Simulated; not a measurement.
### Question
Sr (fcc (Cu type), Fm-3m) is relaxed with plane-wave PAW PBE. What lattice parameters of the conventional cell result?

### Answer
a = 6.027 Å.

Measured, for comparison: a (Å) 6.045 [static lattice; 0 K; as given in Gábor I. Csonka, John P. Perdew, Adrienn Ruzsinszky et al., Physical Review B (2009), arXiv:0903.4037] against 6.027. The calculation is for a static lattice.

Symmetry was held in the PBE relaxation.

Potentials: the earlier of the program's two PAW sets.
